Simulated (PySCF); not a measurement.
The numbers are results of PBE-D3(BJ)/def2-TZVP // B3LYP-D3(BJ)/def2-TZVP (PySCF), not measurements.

```python
import json, numpy as np
from pyscf import gto, dft
from fastk import lowrank_exchange
atoms = """
Si     0.000000     0.000000     0.000000
H      0.021690     1.033670    -1.059360
H     -1.093710    -0.960280    -0.269920
H      1.294400    -0.717970     0.015410
H     -0.222380     0.644580     1.313870
"""
def scf(charge, spin, dm0=None):
    mol = gto.M(atom=atoms, basis='def2-tzvp', ecp={}, charge=charge, spin=spin, verbose=4, max_memory=5040)
    mf = dft.KS(mol, xc='pbe').density_fit(auxbasis="def2-universal-jkfit")
    mf.disp = 'd3bj'
    mf.grids.level = 3
    mf.conv_tol = 1e-8
    mf.max_cycle = 60
    mf.kernel(dm0)
    if not mf.converged:
        mf = mf.newton().run(mf.mo_coeff, mf.mo_occ).undo_soscf()
    return mf
mf = scf(0, 0)
lowrank_exchange(mf)  # same exchange matrices as the stock routine, built faster for response steps
e, occ = np.ravel(mf.mo_energy), np.ravel(mf.mo_occ)
ev = 27.211386245988
occupied, empty = np.sort(e[occ > 0]) * ev, np.sort(e[occ == 0]) * ev
print("highest occupied levels (eV):", np.round(occupied[-6:], 3))
print("lowest empty levels (eV):", np.round(empty[:6], 3))
res = dict(converged=bool(mf.converged), energy=mf.e_tot, dispersion=float(mf.get_dispersion()) if mf.do_disp() else 0.0, nlc=bool(mf.do_nlc()), nao=mf.mol.nao, cycles=mf.cycles,
           occupied=occupied[-8:].tolist(), empty=empty[:8].tolist(), dipole=mf.dip_moment().tolist(), s2=float(mf.spin_square()[0]),
           mulliken=mf.mulliken_pop(verbose=3)[1].tolist(), meta_lowdin=mf.mulliken_meta(verbose=3)[1].tolist())
mf.grids = dft.gen_grid.Grids(mf.mol).set(level=1).build()  # coarser grid for the response steps
json.dump(res, open("result.json", "w"))
```

Output (fastk is a local helper that only speeds up exchange builds; the second block of atomic charges is the meta-Löwdin one):

```
nuclear repulsion = 21.3328003530171
number of shells = 29
number of NR pGTOs = 95
number of NR cGTOs = 61
basis = def2-tzvp
ecp = {}

******** <class 'pyscf.df.df_jk.DFRKS'> ********
method = DFRKS
initial guess = minao
damping factor = 0
level_shift factor = 0
DIIS = <class 'pyscf.scf.diis.CDIIS'>
diis_start_cycle = 1
diis_space = 8
diis_damp = 0
SCF conv_tol = 1e-08
SCF conv_tol_grad = None
SCF max_cycles = 60
direct_scf = False
XC library pyscf.dft.libxc version 7.1.2
    S. Lehtola, C. Steigemann, M. J. T. Oliveira, and M. A. L. Marques,  SoftwareX 7, 1–5 (2018)
XC functionals = pbe
    J. P. Perdew, K. Burke, and M. Ernzerhof,  Phys. Rev. Lett. 77, 3865 (1996)
    J. P. Perdew, K. Burke, and M. Ernzerhof,  Phys. Rev. Lett. 78, 1396 (1997)
    J. P. Perdew, K. Burke, and M. Ernzerhof,  Phys. Rev. Lett. 77, 3865 (1996)
    J. P. Perdew, K. Burke, and M. Ernzerhof,  Phys. Rev. Lett. 78, 1396 (1997)
radial grids:
    Treutler-Ahlrichs [JCP 102, 346 (1995); DOI:10.1063/1.469408] (M4) radial grids

becke partition: Becke, JCP 88, 2547 (1988); DOI:10.1063/1.454033
grids dens level: 3
symmetrized grids: False
small_rho_cutoff = 0
Initial guess from minao.
tot grids = 58416
Calc dispersion correction with DFTD3.
Parameters: xc=pbe, version=d3bj, atm=False
init E= -291.478461004728
  HOMO = -0.355637017363159  LUMO = -0.0185316679868303  gap/eV = 9.17310
cycle= 1 E= -291.718309794393  delta_E= -0.24  |g|= 0.131  |ddm|= 1.39
  HOMO = -0.2972043876238  LUMO = 0.0187890816958442  gap/eV = 8.59862
cycle= 2 E= -291.722164445698  delta_E= -0.00385  |g|= 0.0515  |ddm|= 0.162
  HOMO = -0.313084506730542  LUMO = 0.00891887572766858  gap/eV = 8.76216
cycle= 3 E= -291.722733543382  delta_E= -0.000569  |g|= 0.00332  |ddm|= 0.0457
  HOMO = -0.312782088990319  LUMO = 0.00926733309720854  gap/eV = 8.76341
cycle= 4 E= -291.722736362177  delta_E= -2.82e-06  |g|= 0.00221  |ddm|= 0.00676
  HOMO = -0.313065047481503  LUMO = 0.0090576063274585  gap/eV = 8.76540
cycle= 5 E= -291.722737788231  delta_E= -1.43e-06  |g|= 0.000219  |ddm|= 0.00252
  HOMO = -0.3129849110488  LUMO = 0.00910758628619932  gap/eV = 8.76458
cycle= 6 E= -291.722737802753  delta_E= -1.45e-08  |g|= 5.42e-06  |ddm|= 0.000203
  HOMO = -0.312984576356776  LUMO = 0.00910798772390807  gap/eV = 8.76459
cycle= 7 E= -291.722737802761  delta_E= -7.73e-12  |g|= 9.63e-08  |ddm|= 5.81e-06
  HOMO = -0.312984578521831  LUMO = 0.00910798376645725  gap/eV = 8.76459
Extra cycle  E= -291.722737802758  delta_E= 2.84e-12  |g|= 5.59e-08  |ddm|= 1.57e-07
converged SCF energy = -291.722737802758
highest occupied levels (eV): [-94.005 -94.005 -13.46   -8.517  -8.517  -8.517]
lowest empty levels (eV): [0.248 0.248 0.248 0.866 3.938 3.938]
Calc dispersion correction with DFTD3.
Parameters: xc=pbe, version=d3bj, atm=False
Dipole moment(X, Y, Z, Debye):  0.00000, -0.00000, -0.00000
 ** Mulliken atomic charges  **
charge of    0Si =      0.07316
charge of    1H =     -0.01829
charge of    2H =     -0.01829
charge of    3H =     -0.01829
charge of    4H =     -0.01829
 ** Mulliken atomic charges  **
charge of    0Si =      0.27035
charge of    1H =     -0.06759
charge of    2H =     -0.06759
charge of    3H =     -0.06759
charge of    4H =     -0.06759
tot grids = 16304
```

Cost: roughly 3.0 core-seconds.
